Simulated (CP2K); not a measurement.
# wB97X/cc-pVDZ run of C2H7N (dimethylamine)

What is the energy change on altering one bond length of C2H7N (dimethylamine) at wB97X/cc-pVDZ? 

The calculation is run with CP2K 2026.2.

**The experiment to reproduce.**

From NIST CCCBDB, for the gas: dipole moment 1.03 D.

The runs below are set against these values where they give the same quantity.

## (1) The system as given

C2H7N: 10 atoms, total charge 0, spin state singlet. SMILES: `CNC`. The shape is that of a PBE0-D4/def2-TZVP optimisation.

Bond lengths: C1–N2 1.445 Å, N2–C3 1.445 Å, C1–H4 1.092 Å, C1–H5 1.094 Å, C1–H6 1.104 Å, N2–H7 1.011 Å, C3–H8 1.094 Å, C3–H9 1.092 Å, C3–H10 1.104 Å. Some angles: C1–N2–C3 112.8°, C1–N2–H7 109.8°, C3–N2–H7 109.8°, N2–C1–H4 110.0°, N2–C1–H5 109.4°, N2–C1–H6 114.0°, N2–C3–H8 109.4°, N2–C3–H9 110.0°, N2–C3–H10 114.0°, H4–C1–H5 107.5°.

## (2) The energy at wB97X/cc-pVDZ

run.inp reads:

```
&FORCE_EVAL
   METHOD QS
   &DFT
      BASIS_SET_FILE_NAME ./cc_pvdz.basis
      POTENTIAL_FILE_NAME POTENTIAL
      &QS
         METHOD GAPW
         EPS_DEFAULT 1.0E-10
      &END QS
      &MGRID
         CUTOFF 280
         REL_CUTOFF 50
         NGRIDS 4
      &END MGRID
      &POISSON
         PERIODIC NONE
         POISSON_SOLVER MULTIPOLE
      &END POISSON
      &SCF
         SCF_GUESS ATOMIC
         EPS_SCF 1.0E-07
         MAX_SCF 80
         ADDED_MOS 10
         &DIAGONALIZATION
            ALGORITHM STANDARD
         &END DIAGONALIZATION
         &MIXING
            METHOD DIRECT_P_MIXING
            ALPHA 0.4
         &END MIXING
      &END SCF
      &XC
         &XC_FUNCTIONAL
            &HYB_GGA_XC_WB97X
            &END HYB_GGA_XC_WB97X
         &END XC_FUNCTIONAL
         &HF
            FRACTION 1.0
            &SCREENING
               EPS_SCHWARZ 1.0E-10
            &END SCREENING
            &INTERACTION_POTENTIAL
               POTENTIAL_TYPE MIX_CL
               SCALE_COULOMB 0.157706
               SCALE_LONGRANGE 0.842294
               OMEGA 0.3
            &END INTERACTION_POTENTIAL
            &MEMORY
               MAX_MEMORY 1050
            &END MEMORY
         &END HF
      &END XC
      &PRINT
         &MOMENTS
            PERIODIC F
            REFERENCE COM
            MAX_MOMENT 1
         &END MOMENTS
         &MO ON
            ENERGIES T
            OCCUPATION_NUMBERS T
            NDIGITS 6
            &EACH
               QS_SCF 0
            &END EACH
            ADD_LAST NUMERIC
         &END MO
         &LOWDIN ON
         &END LOWDIN
         &HIRSHFELD OFF
         &END HIRSHFELD
      &END PRINT
   &END DFT
   &SUBSYS
      &CELL
         ABC 10.5 9.6 10.1
         PERIODIC NONE
      &END CELL
      &COORD
         SCALED T
         C    0.43254762   0.54241146   0.42571287
         N    0.47033810   0.48181771   0.55059406
         C    0.60421429   0.44749479   0.55514851
         H    0.33217619   0.57191146   0.42915842
         H    0.44359524   0.46510938   0.34693069
         H    0.48857619   0.63489063   0.39699010
         H    0.44850952   0.54757812   0.62545545
         H    0.62445238   0.36510937   0.48330693
         H    0.62912857   0.40772396   0.65306931
         H    0.66782381   0.53578646   0.53214851
      &END COORD
      &KIND C
         BASIS_SET cc-pVDZ
         POTENTIAL ALL
         LEBEDEV_GRID 194
         RADIAL_GRID 100
      &END KIND
      &KIND N
         BASIS_SET cc-pVDZ
         POTENTIAL ALL
         LEBEDEV_GRID 194
         RADIAL_GRID 100
      &END KIND
      &KIND H
         BASIS_SET cc-pVDZ
         POTENTIAL ALL
         LEBEDEV_GRID 194
         RADIAL_GRID 100
      &END KIND
   &END SUBSYS
&END FORCE_EVAL

&GLOBAL
   PROJECT_NAME run
   RUN_TYPE ENERGY
   PRINT_LEVEL MEDIUM
&END GLOBAL
```

Started as:

```sh
$ OMP_NUM_THREADS=1 cp2k.psmp -i run.inp > run.out 2>&1
```

Standard output:

```text
CP2K| version string:                                       CP2K version 2026.2
[...]
 GLOBAL| Method name                                                        CP2K
[...]
 GLOBAL| Run type                                                         ENERGY
[...]
 DFT| Spin restricted Kohn-Sham (RKS) calculation                            RKS
 DFT| Multiplicity                                                             1
[...]
 DFT| Charge                                                                   0
[...]
 FUNCTIONAL| HYB_GGA_XC_WB97X:
[...]
 QS| Method:                                                                GAPW
[...]
 QS| Density cutoff [a.u.]:                                                140.0
[...]
 QS| Relative density cutoff [a.u.]:                                        25.0
[...]
                             - Atoms:                                         10
[...]
                             - Spherical basis functions:                     77
[...]
 Number of electrons:                                                         26
[...]
     1 P_Mix/Diag. 0.40E+00    3.9     0.86720280      -135.9546344914 -1.36E+02
[...]
    16 DIIS/Diag.  0.34E-07    1.0     0.00000007      -135.1280072272  0.00E+00
  *** SCF run converged in    16 steps ***
[...]
  Overlap energy of the core charge distribution:               0.00000472389699
  Self energy of the core charge distribution:               -115.89838769337275
  Core Hamiltonian energy:                                    -18.36852198170242
  Hartree energy:                                              43.96099902232451
  Exchange-correlation energy:                                 -4.97247750640102
  Hartree-Fock Exchange energy:                                -6.48778921572382
[...]
                     Mulliken Population Analysis
 #  Atom  Element  Kind  Atomic population                           Net charge
       1     C        1          5.977279                              0.022721
       2     N        2          7.247807                             -0.247807
       3     C        1          5.977292                              0.022708
       4     H        3          0.970330                              0.029670
       5     H        3          0.969247                              0.030753
       6     H        3          0.999238                              0.000762
       7     H        3          0.919699                              0.080301
       8     H        3          0.969256                              0.030744
       9     H        3          0.970464                              0.029536
      10     H        3          0.999387                              0.000613
 # Total charge                             26.000000                 -0.000000
[...]
  Dipole moment [Debye]
    X=  0.3237394E+00 Y=  0.8225731E+00 Z=  0.1238863E+00  Total=      0.8926262
 ENERGY| Total FORCE_EVAL ( QS ) energy [hartree]           -135.128007227162868
[...]
```

Run time: 20 s. Hardware: 1 thread of Arm Neoverse V1, shared host; peak memory 0.6 GiB.

## (3) The distorted shape, same level

gas.inp reads:

```
&global
  project_name gas
  run_type ENERGY
  print_level MEDIUM
&end global

&force_eval
  method Quickstep
  &dft
    basis_set_file_name ./cc_pvdz.basis
    potential_file_name POTENTIAL
    &qs
      method GAPW
      eps_default 1.0E-10
    &end qs
    # real-space grids
    &mgrid
      cutoff 280
      rel_cutoff 50
      ngrids 4
    &end mgrid
    &poisson
      periodic NONE
      poisson_solver MULTIPOLE
    &end poisson
    &scf
      scf_guess ATOMIC
      eps_scf 1.0E-06
      max_scf 30
      &ot
        minimizer DIIS
        preconditioner FULL_SINGLE_INVERSE
      &end ot
      &outer_scf
        eps_scf 1.0E-06
        max_scf 5
      &end outer_scf
    &end scf
    # functional
    &xc
      &xc_functional
        &hyb_gga_xc_wb97x
        &end hyb_gga_xc_wb97x
      &end xc_functional
      &hf
        fraction 1.0
        &screening
          eps_schwarz 1.0E-10
        &end screening
        &interaction_potential
          potential_type MIX_CL
          scale_coulomb 0.157706
          scale_longrange 0.842294
          omega 0.3
        &end interaction_potential
        &memory
          max_memory 1050
        &end memory
      &end hf
    &end xc
    # extra output
    &print
      &moments
        periodic F
        reference COM
        max_moment 1
      &end moments
      &mo_cubes
        nlumo 1
        nhomo -1
        write_cube F
      &end mo_cubes
      &lowdin ON
      &end lowdin
      &hirshfeld OFF
      &end hirshfeld
    &end print
  &end dft
  &subsys
    # vacuum box
    &cell
      abc 10.9 9.6 10.1
      periodic NONE
    &end cell
    &coord
      UNIT bohr
      C     -2.2500345    -0.0312221    -1.1955239
      N     -1.5001912    -1.1304757     1.1879877
      C      1.1561968    -1.7531405     1.2749151
      H     -4.2416169     0.5039484    -1.1297614
      H     -2.0308263    -1.4335878    -2.6991790
      H     -1.1383087     1.6464768    -1.7437334
      H     -1.9333164     0.0625084     2.6168096
      H      1.5577636    -3.2477249    -0.0962702
      H      1.6505492    -2.4746379     3.1438542
      H      3.0494510     0.6494989     0.6164287
    &end coord
    &topology
      &center_coordinates
      &end center_coordinates
    &end topology
    &kind C
      basis_set cc-pVDZ
      potential ALL
      lebedev_grid 194
      radial_grid 100
    &end kind
    &kind N
      basis_set cc-pVDZ
      potential ALL
      lebedev_grid 194
      radial_grid 100
    &end kind
    &kind H
      basis_set cc-pVDZ
      potential ALL
      lebedev_grid 194
      radial_grid 100
    &end kind
  &end subsys
&end force_eval
```

Started as:

```sh
$ OMP_NUM_THREADS=1 cp2k.psmp -i gas.inp -o gas.out
```

Standard output, cut to the lines that bear on the results:

```text
CP2K| version string:                                       CP2K version 2026.2
[...]
 GLOBAL| Method name                                                        CP2K
[...]
 GLOBAL| Run type                                                         ENERGY
[...]
 DFT| Spin restricted Kohn-Sham (RKS) calculation                            RKS
 DFT| Multiplicity                                                             1
[...]
 DFT| Charge                                                                   0
[...]
 FUNCTIONAL| HYB_GGA_XC_WB97X:
[...]
 QS| Method:                                                                GAPW
[...]
 QS| Density cutoff [a.u.]:                                                140.0
[...]
 QS| Relative density cutoff [a.u.]:                                        25.0
[...]
                             - Atoms:                                         10
[...]
                             - Spherical basis functions:                     77
[...]
 Number of electrons:                                                         26
[...]
     1 OT DIIS     0.80E-01    3.9     0.58070918      -112.8366076485 -1.13E+02
[...]
     4 OT DIIS     0.80E-01    1.1     0.00000100      -135.0609037791 -2.23E-11
  *** SCF run converged in     4 steps ***
[...]
  Overlap energy of the core charge distribution:               0.00000411155464
  Self energy of the core charge distribution:               -115.89838769337275
  Core Hamiltonian energy:                                    -18.70830257466762
  Hartree energy:                                              44.24570355869516
  Exchange-correlation energy:                                 -4.86721452504525
  Hartree-Fock Exchange energy:                                -6.44588826777936
[...]
                     Mulliken Population Analysis
 #  Atom  Element  Kind  Atomic population                           Net charge
       1     C        1          5.969986                              0.030014
       2     N        2          7.209876                             -0.209876
       3     C        1          6.028185                             -0.028185
       4     H        3          0.967497                              0.032503
[...]
  Dipole moment [Debye]
    X= -0.7256056E+00 Y=  0.1489939E+00 Z=  0.2257358E+00  Total=      0.7743767
[...]
 HOMO - LUMO gap [eV] :   11.409531
 ENERGY| Total FORCE_EVAL ( QS ) energy [hartree]           -135.060903779083333
[...]
```

Run time: 1.8 min. Hardware: 1 thread of Arm Neoverse V1, shared host; peak memory 0.64 GiB.

## (4) Outcome

At wB97X/cc-pVDZ:

```
                                                          quantity          value
                                         first shape: total energy  -135.12801 Eh
                                        first shape: dipole moment         0.89 D
                                          first shape: HOMO energy       -8.57 eV
                                          first shape: LUMO energy        4.15 eV
                                        first shape: HOMO–LUMO gap       12.72 eV
                                     distorted shape: total energy  -135.06090 Eh
                                    distorted shape: dipole moment         0.77 D
                                      distorted shape: HOMO energy       -8.71 eV
                                      distorted shape: LUMO energy        2.69 eV
                                    distorted shape: HOMO–LUMO gap       11.41 eV
energy change with the C3–H10 bond stretched from 1.104 to 1.656 Å       1.826 eV
```

In words: With the C3–H10 bond stretched from 1.104 to 1.656 Å the energy rises by 1.83 eV (176 kJ/mol). The first shape isn't relaxed at this level, so the change isn't measured from a minimum. The measured dipole moment is 1.03 D (NIST CCCBDB); the computed value is 0.14 D (13 %) too low.
